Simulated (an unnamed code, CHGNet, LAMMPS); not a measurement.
Ladder of methods for the cohesive energy of hcp Zn

Reference value: 1.38 eV/atom (measured, finite-temperature (and zero-point) corrections as in the cited sets; as tabulated in Jana et al. (2018), arXiv:1807.00350).

| level (code) | value (eV/atom) | cell (Å³/atom) | error (eV/atom) |
|---|---|---|---|
| COMB comb3 (LAMMPS) | 1.49 | 15.27 | +0.11 |
| CHGNet-r²SCAN (CHGNet) | 1.87 | 14.60 | +0.49 |
| LDA (unnamed code) | 1.88 | 13.62 | +0.50 |
| PBE (unnamed code) | 1.11 | 15.24 | -0.27 |
| r²SCAN (unnamed code) | 1.47 | 14.47 | +0.09 |
| HSE06 (unnamed code) | 1.18 | 15.52 | -0.20 |
| PBE0 (unnamed code) | 1.17 | 15.39 | -0.21 |

Leaving aside COMB comb3, CHGNet-r²SCAN, which can be fitted to such values or carry a doubt: Of these levels r²SCAN (+0.09 eV/atom) comes nearest. LDA (+0.50 eV/atom) misses by most. Of these only r²SCAN lands within 0.1 eV/atom.

CHGNet-r²SCAN: free atoms can lie outside what these potentials were trained on. Each level is taken at its own relaxed cell. Cutoffs and k meshes differ between the levels. The unnamed code's density-functional and Hartree–Fock values are scalar-relativistic unless marked +SOC, with PAW data made under PBE.

Empirical potentials (COMB comb3) are fitted to chosen data, which need not cover the solid at hand: agreement can be built in, and what lay outside the fit can be far off. Machine-learned potentials (CHGNet-r²SCAN) are trained on DFT data, which may include these solids.

Differences are worked out from the printed values.

The unnamed code is a first-principles code.
